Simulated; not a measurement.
**NH (singlet): one geometry, many settings at distance N1–H2 = 0.916 Å**

Aim: run NH (singlet) at one geometry under a spread of methods and options, and see what each costs and gives.

The runs use an electronic-structure code, Gaussian basis; the settings change from run to run.

24 further runs of the same task are left out: 5 for a known fault of the program, 15 that didn't finish, 4 set aside as unsound or not needed.

## (1) The geometry

The geometry derives from a PBE0/def2-TZVP stationary point (not a proven minimum). One bond is set to the value named and the two fragments are kept rigid.

2 atoms, charge 0, spin multiplicity 1.

Atoms are counted from 1 here; the program's logs count them from 0.

Bond lengths: N1–H2 0.916 Å.

## (2) MP2 on RHF/cc-pVDZ

The input, in.yaml:

```yaml
crystal:
  periodic: [false, false, false]
  atoms:
    - {symbol: N, position_ang: [0.000000, 0.000000, 0.000000]}
    - {symbol: H, position_ang: [0.000000, 0.000000, 0.916000]}
basis:
  gaussian: {orbitals: cc-pVDZ}
magnetization: {spin_polarized: false}
correlation: {method: mp2, electrons: all}
```

Run with:

```
dft run in.yaml --threads 1 --pin off --events-out ev --progress --plain --max-ram 2393MiB
```

The log of the run:

```text
Functional definition: HF
  name "HF"
  cite "Fock, Z. Phys. 61, 126 (1930) doi:10.1007/BF01340294"
  parent pbe
  exchange = exact_x
  correlation = 0
180 factors; integrals over basis functions are off by at most 9.6e-4 eV
mean field evaluation 1: about -1492.2060 eV, gradient 8.7e0 eV
mean field evaluation 2: about -1492.2058 eV, gradient 8.7e0 eV
mean field evaluation 4: about -1492.4097 eV, gradient 3.8e-1 eV
mean field evaluation 8: about -1492.4104 eV, gradient 4.0e-5 eV
mean field evaluation 16: about -1492.4104 eV, gradient 3.9e-5 eV
mean field -1492.41039747 eV, -54.8450705150 hartree, gradient 3.9e-7 eV, S^2 0.000000; 2 other end points of the search recorded, 0 dependent functions left out; unrestricted orbitals would lower it
unrestricted determinant -1494.46338158 eV, -54.9205162893 hartree, S^2 1.0070
reference -1492.41039747 eV, -54.8450705150 hartree; 4, 4 occupied and 15, 15 virtual orbitals, 180 factors
second order -3.23169780 eV of doubles, -0.00000000 eV of singles
Total energy: -1495.64209527 eV, -54.9638332185 hartree
```

Run time: 0.09 s. Hardware: 1 thread of Arm Neoverse V1, shared host.

## (3) BCCD on RHF/def2-SVPD

Edit in.yaml of step 2 so:

```diff
@@ -6,4 +6,6 @@
 basis:
-  gaussian: {orbitals: cc-pVDZ}
+  gaussian: {orbitals: def2-SVPD}
 magnetization: {spin_polarized: false}
-correlation: {method: mp2, electrons: all}
+correlation: {method: bccd, electrons: outside_noble_gas}
+scf: {lower_state_search: light}
+output: {forces: true}
```

Same command.

The log of the run, shortened:

```text
Functional definition: HF
  name "HF"
  cite "Fock, Z. Phys. 61, 126 (1930) doi:10.1007/BF01340294"
  parent pbe
[...]
273 factors; integrals over basis functions are off by at most 1.3e-3 eV
[...]
mean field -1491.16479395 eV, -54.7992954298 hartree, gradient 9.2e-7 eV, S^2 0.000000; 2 other end points of the search recorded, 0 dependent functions left out; unrestricted orbitals would lower it
[...]
unrestricted determinant -1493.19809212 eV, -54.8740177593 hartree, S^2 1.0099
1 core orbitals not correlated: weight in the atoms' cores, before any rotation towards them, 1.000 or more for the frozen orbitals, at most 0.000 for the correlated occupied ones
reference -1491.16479395 eV, -54.7992954298 hartree; 3, 3 occupied and 24, 24 virtual orbitals, 273 factors
second order -3.40250182 eV of doubles, -0.00000000 eV of singles
cycle   1  -3.87568381 eV  change   -4.7e-1 eV  update   5.1e-2
[...]
cycle  13  -4.22879761 eV  change    4.6e-6 eV  update   1.7e-6
[...]
Total energy: -1495.39359156 eV, -54.9547008757 hartree
Atom 0 at     0.000000     0.000000     0.000000 Å, force     0.000000    -0.000000    -7.426000 eV/Å
Atom 1 at     0.000000     0.000000     0.916000 Å, force     0.000000     0.000000     7.426000 eV/Å
Dipole moment:     0.000000    -0.000000     0.317286 e Å
```

Wall time 0.48 s (1 thread of Arm Neoverse V1, shared host).

From the report: correlation -4.2288 eV; largest double amplitude 0.31.

## (4) CASCI(6,3)/6-31++G**

The input, in.yaml:

```yaml
crystal:
  periodic: [false, false, false]
  atoms:
    - {symbol: N, position_ang: [0.000000, 0.000000, 0.000000]}
    - {symbol: H, position_ang: [0.000000, 0.000000, 0.916000]}
basis:
  gaussian: {orbitals: "6-31++G**"}
correlation: {active_space: {window: {electrons: 6, orbitals: 3}, fixed_orbitals: true}}
output: {forces: true}
```

The command is unchanged.

The log of the run, shortened:

```text
Functional definition: HF
  name "HF"
  cite "Fock, Z. Phys. 61, 126 (1930) doi:10.1007/BF01340294"
  parent pbe
[...]
231 factors; integrals over basis functions are off by at most 1.1e-3 eV
[...]
mean field -1492.48084163 eV, -54.8476592900 hartree, gradient 3.4e-6 eV, S^2 0.000000; 2 other end points of the search recorded, 0 dependent functions left out
reference -1492.48084163 eV, -54.8476592900 hartree; 4, 4 occupied and 21, 21 virtual orbitals, 231 factors
state -1492.48084163 eV, -54.8476592900 hartree
[...]
Total energy: -1492.48084163 eV, -54.8476592900 hartree
Atom 0 at     0.000000     0.000000     0.000000 Å, force     0.000000     0.000000    -6.554698 eV/Å
Atom 1 at     0.000000     0.000000     0.916000 Å, force    -0.000000     0.000000     6.554698 eV/Å
Dipole moment:     0.000000    -0.000000     0.389718 e Å
```

Wall time 0.15 s (1 thread of Arm Neoverse V1, shared host).

From the report: 1 determinant; active occupations 2.00, 2.00, 2.00. With so small a space the active step adds no correlation: the energy is the mean field's.

## (5) CASSCF(2,2)/6-31++G**

Edit in.yaml of step 4 so:

```diff
@@ -7,3 +7,3 @@
   gaussian: {orbitals: "6-31++G**"}
-correlation: {active_space: {window: {electrons: 6, orbitals: 3}, fixed_orbitals: true}}
+correlation: {active_space: {window: {electrons: 2, orbitals: 2}, states: [{multiplicity: 1, weights: [1, 1, 1]}]}}
 output: {forces: true}
```

Launched as before.

The log of the run, shortened:

```text
Functional definition: HF
  name "HF"
  cite "Fock, Z. Phys. 61, 126 (1930) doi:10.1007/BF01340294"
  parent pbe
[...]
376 factors; integrals over basis functions are off by at most 2.4e-7 eV
[...]
mean field -1492.48084289 eV, -54.8476593363 hartree, gradient 3.2e-6 eV, S^2 0.000000; 2 other end points of the search recorded, 0 dependent functions left out
reference -1492.48084289 eV, -54.8476593363 hartree; 4, 4 occupied and 21, 21 virtual orbitals, 376 factors
state -1493.35850721 eV, -54.8799129053 hartree
state -1493.35850721 eV, -54.8799129053 hartree
state -1491.59724071 eV, -54.8151875552 hartree
[...]
Total energy: -1492.77141838 eV, -54.8583377886 hartree
Atom 0 at     0.000000     0.000000     0.000000 Å, force    -0.000000    -0.000000    -6.554452 eV/Å
Atom 1 at     0.000000     0.000000     0.916000 Å, force     0.000000     0.000000     6.554452 eV/Å
Dipole moment:     0.000000    -0.000000     0.388953 e Å
```

It took 0.18 s on 1 thread of Arm Neoverse V1, shared host.

From the report: 4 determinants; active occupations (of the averaged states) 1.00, 1.00.

## (6) CCSD(T)/pcseg-2

The input, in.yaml:

```yaml
crystal:
  periodic: [false, false, false]
  atoms:
    - {symbol: N, position_ang: [0.000000, 0.000000, 0.000000]}
    - {symbol: H, position_ang: [0.000000, 0.000000, 0.916000]}
basis:
  gaussian: {orbitals: pcseg-2}
magnetization: {spin_polarized: false}
hamiltonian: {xc: {name: PBE0}}
correlation: {method: ccsd_t, electrons: all}
accuracy: high
```

Same command.

The log of the run, shortened:

```text
Functional definition: PBE0
  name "PBE0"
  cite "Adamo & Barone, J. Chem. Phys. 110, 6158 (1999) doi:10.1063/1.478522"
  cite "Perdew, Burke & Ernzerhof, Phys. Rev. Lett. 77, 3865 (1996) doi:10.1103/PhysRevLett.77.3865"
  parent pbe
[...]
595 factors; integrals over basis functions are off by at most 3.0e-9 eV
[...]
mean field -1498.71831434 eV, -55.0768821843 hartree, gradient 1.8e-8 eV, S^2 0.000000; 0 other end points of the search recorded, 0 dependent functions left out; unrestricted orbitals would lower it
unrestricted determinant -1494.96871722 eV, -54.9390870316 hartree, S^2 1.0097
reference -1492.85225195 eV, -54.8613083675 hartree; 4, 4 occupied and 40, 40 virtual orbitals, 595 factors
second order -4.34935968 eV of doubles, -0.07283450 eV of singles
cycle   1  -4.81568343 eV  change   -3.9e-1 eV  update   4.5e-2
[...]
cycle  23  -5.12725861 eV  change  -4.2e-10 eV  update  3.4e-10
perturbative correction -0.22880681 eV, -0.0084084953 hartree
Total energy: -1498.20831738 eV, -55.0581401415 hartree
```

It took 1.3 s on 1 thread of Arm Neoverse V1, shared host.

From the report: correlation -5.3561 eV; T1 0.006; largest double amplitude 0.26. The orbitals are Kohn-Sham ones, so correlation energy and T1 don't compare with those on Hartree-Fock orbitals.

## (7) CCSD/STO-3G

The input, in.yaml:

```yaml
crystal:
  periodic: [false, false, false]
  atoms:
    - {symbol: N, position_ang: [0.000000, 0.000000, 0.000000]}
    - {symbol: H, position_ang: [0.000000, 0.000000, 0.916000]}
basis:
  gaussian: {orbitals: STO-3G}
magnetization: {spin_polarized: false}
hamiltonian: {xc: {name: PBE}}
correlation: {method: ccsd, electrons: outside_noble_gas}
output: {forces: true}
```

Launched as before.

The log of the run, shortened:

```text
Functional definition: PBE
  name "PBE"
  cite "Perdew, Burke & Ernzerhof, Phys. Rev. Lett. 77, 3865 (1996) doi:10.1103/PhysRevLett.77.3865"
  parent pbe
[...]
72 factors; integrals over basis functions are off by at most 1.1e-6 eV
[...]
mean field -1476.92442522 eV, -54.2759715317 hartree, gradient 3.6e-8 eV, S^2 0.000000; 4 other end points of the search recorded, 0 dependent functions left out; unrestricted orbitals would lower it
[...]
unrestricted determinant -1474.51226192 eV, -54.1873261651 hartree, S^2 1.0000
1 core orbitals not correlated: weight in the atoms' cores, before any rotation towards them, 1.000 or more for the frozen orbitals, at most 0.000 for the correlated occupied ones
reference -1472.24836655 eV, -54.1041295451 hartree; 3, 3 occupied and 2, 2 virtual orbitals, 72 factors
second order -0.62701960 eV of doubles, -0.01725956 eV of singles
cycle   1  -0.88194725 eV  change   -2.4e-1 eV  update   4.7e-2
[...]
cycle  14  -1.54228674 eV  change    1.3e-6 eV  update   2.2e-7
WARN: these amplitudes may be one of several solutions (largest doubles amplitude 1.00, level shift 0.00 eV)
[...]
WARN: the method's energy lies above the unrestricted determinant's, so it is not that of the lowest state
Total energy: -1473.79065330 eV, -54.1608075375 hartree
Atom 0 at     0.000000     0.000000     0.000000 Å, force    -0.000000    -0.000000   -12.963950 eV/Å
Atom 1 at     0.000000     0.000000     0.916000 Å, force    -0.000000    -0.000000    12.963950 eV/Å
Dipole moment:     0.000000    -0.000000     0.287957 e Å
```

It took 0.3 s on 1 thread of Arm Neoverse V1, shared host.

From the report: correlation -1.5423 eV; T1 0.006; largest double amplitude 1.00. The orbitals are Kohn-Sham ones, so correlation energy and T1 don't compare with those on Hartree-Fock orbitals. The report flags that the cluster equations may have other roots.

## (8) CISDTQ/STO-3G

The input, in.yaml:

```yaml
crystal:
  periodic: [false, false, false]
  atoms:
    - {symbol: N, position_ang: [0.000000, 0.000000, 0.000000]}
    - {symbol: H, position_ang: [0.000000, 0.000000, 0.916000]}
basis:
  gaussian: {orbitals: STO-3G}
hamiltonian: {pseudopotentials: {relativity: none}}
correlation: {active_space: {ras: {orbitals: [4, 0, 2], electrons: 8, max_holes: 4, max_particles: 4}, fixed_orbitals: true}}
```

Launched as before.

The log of the run:

```text
Functional definition: HF
  name "HF"
  cite "Fock, Z. Phys. 61, 126 (1930) doi:10.1007/BF01340294"
  parent pbe
  exchange = exact_x
  correlation = 0
72 factors; integrals over basis functions are off by at most 1.1e-6 eV
mean field evaluation 1: about -1472.2083 eV, gradient 4.4e0 eV
mean field evaluation 2: about -1472.2155 eV, gradient 4.4e0 eV
mean field evaluation 4: about -1472.2745 eV, gradient 7.1e-2 eV
mean field evaluation 8: about -1472.2745 eV, gradient 1.9e-6 eV
mean field -1472.27447814 eV, -54.1050891283 hartree, gradient 1.9e-6 eV, S^2 0.000000; 2 other end points of the search recorded, 0 dependent functions left out
reference -1472.27447814 eV, -54.1050891283 hartree; 4, 4 occupied and 2, 2 virtual orbitals, 72 factors
state -1473.79493671 eV, -54.1609649501 hartree
Total energy: -1473.79493671 eV, -54.1609649501 hartree
```

It took 0.06 s on 1 thread of Arm Neoverse V1, shared host.

From the report: 69 determinants.

## (9) NEVPT2(2,9)/aug-cc-pVDZ

The input, in.yaml:

```yaml
crystal:
  periodic: [false, false, false]
  atoms:
    - {symbol: N, position_ang: [0.000000, 0.000000, 0.000000]}
    - {symbol: H, position_ang: [0.000000, 0.000000, 0.916000]}
basis:
  gaussian: {orbitals: aug-cc-pVDZ}
correlation: {method: sc_nevpt2, electrons: all, active_space: {window: {electrons: 2, orbitals: 9}}}
```

Launched as before.

The log of the run, shortened:

```text
Functional definition: HF
  name "HF"
  cite "Fock, Z. Phys. 61, 126 (1930) doi:10.1007/BF01340294"
  parent pbe
[...]
313 factors; integrals over basis functions are off by at most 1.2e-3 eV
[...]
mean field -1492.65193782 eV, -54.8539469589 hartree, gradient 8.7e-7 eV, S^2 0.000000; 2 other end points of the search recorded, 0 dependent functions left out; unrestricted orbitals would lower it
reference -1492.65193782 eV, -54.8539469589 hartree; 4, 4 occupied and 28, 28 virtual orbitals, 313 factors
state -1493.90313387 eV, -54.8999275656 hartree
state -1493.90313387 eV, -54.8999275656 hartree; corrected -1496.93154450 eV, -55.0112196037 hartree
state -1493.61705572 eV, -54.8894143876 hartree
state -1493.61705572 eV, -54.8894143876 hartree; corrected -1496.12915525 eV, -54.9817323428 hartree
state -1493.90313387 eV, -54.8999275656 hartree; corrected -1496.93154450 eV, -55.0112196037 hartree
the orbitals are reached from a further start. From the first start the search ends at -1493.61669766 eV, -54.8894012293 hartree
Total energy: -1496.93154450 eV, -55.0112196037 hartree
```

It took 2.9 s on 1 thread of Arm Neoverse V1, shared host.

From the report: 27 determinants; active occupations 1.00, 0.98, 0.00, 0.00, 0.00, 0.00, 0.00, 0.00, 0.00.

## (10) NEVPT2(2,6)/def2-TZVP

The input, in.yaml:

```yaml
crystal:
  periodic: [false, false, false]
  atoms:
    - {symbol: N, position_ang: [0.000000, 0.000000, 0.000000]}
    - {symbol: H, position_ang: [0.000000, 0.000000, 0.916000]}
basis:
  gaussian: {orbitals: def2-TZVP, point_charges: [{charge: 1.00, position_ang: [3.201, 0.336, -0.734]}]}
correlation: {method: sc_nevpt2, electrons: outside_noble_gas, active_space: {window: {electrons: 2, orbitals: 6}, states: [{multiplicity: 1, weights: [1, 0.5]}]}}
scf: {lower_state_search: light}
output: {forces: true}
```

Launched as before.

The log of the run, shortened:

```text
Functional definition: HF
  name "HF"
  cite "Fock, Z. Phys. 61, 126 (1930) doi:10.1007/BF01340294"
  parent pbe
[...]
421 factors; integrals over basis functions are off by at most 2.0e-7 eV
[...]
mean field -1493.35063044 eV, -54.8796234391 hartree, gradient 8.7e-6 eV, S^2 0.000000; 5 other end points of the search recorded, 0 dependent functions left out; unrestricted orbitals would lower it
reference -1493.35063044 eV, -54.8796234391 hartree; 4, 4 occupied and 33, 33 virtual orbitals, 421 factors
state -1494.39020095 eV, -54.9178269508 hartree
state -1494.27997783 eV, -54.9137763258 hartree
state -1494.39020095 eV, -54.9178269508 hartree; corrected -1497.92708102 eV, -55.0478048960 hartree
state -1494.27997783 eV, -54.9137763258 hartree; corrected -1498.08347717 eV, -55.0535523486 hartree
[...]
Total energy: -1497.97921307 eV, -55.0497207135 hartree
Atom 0 at     0.000000     0.000000     0.000000 Å, force     0.669947     0.070322    -6.467428 eV/Å
Atom 1 at     0.000000     0.000000     0.916000 Å, force    -0.437628    -0.045937     6.539388 eV/Å
Dipole moment:    -0.094222    -0.009890     0.391987 e Å
```

Wall time 0.97 s (1 thread of Arm Neoverse V1, shared host).

From the report: 36 determinants; active occupations (of the averaged states) 1.21, 0.78, 0.01, 0.00, 0.00, 0.00.

## (11) The runs in one table

 † marks a result that the program doubts.

| level | correlated | functions | energy (eV) | time |
| --- | --- | --- | --- | --- |
| MP2 on RHF/cc-pVDZ | all | 19 | -1495.6421 | 0.09 s |
| BCCD on RHF/def2-SVPD | outside noble gas | 28 | -1495.3936 | 0.48 s |
| CASCI(6,3)/6-31++G** |  | 25 | -1492.4808 | 0.15 s |
| CASSCF(2,2)/6-31++G** (mean of several states) |  | 25 | -1492.7714 | 0.18 s |
| CCSD(T)/pcseg-2 (on PBE0 orbitals) | all | 44 | -1498.2083 | 1.3 s |
| CCSD/STO-3G (on PBE orbitals) † | outside noble gas | 6 | -1473.7907 | 0.3 s |
| CISDTQ/STO-3G | all | 6 | -1473.7949 | 0.06 s |
| NEVPT2(2,9)/aug-cc-pVDZ | all | 32 | -1496.9315 | 2.9 s |
| NEVPT2(2,6)/def2-TZVP (mean of several states, beside a point charge) | outside noble gas | 37 | -1497.9792 | 0.97 s |

## (12) Results

| quantity | value |
| --- | --- |
| runs | 9 |
| quickest | CISDTQ/STO-3G, 0.06 s |
| slowest | NEVPT2(2,9)/aug-cc-pVDZ, 2.9 s |

**Reading.** Total energies in different bases, with other cores or another treatment of relativity can't be set against each other. NEVPT2(2,9)/aug-cc-pVDZ took 49 times as long as CISDTQ/STO-3G; the jobs differ in more than the method.
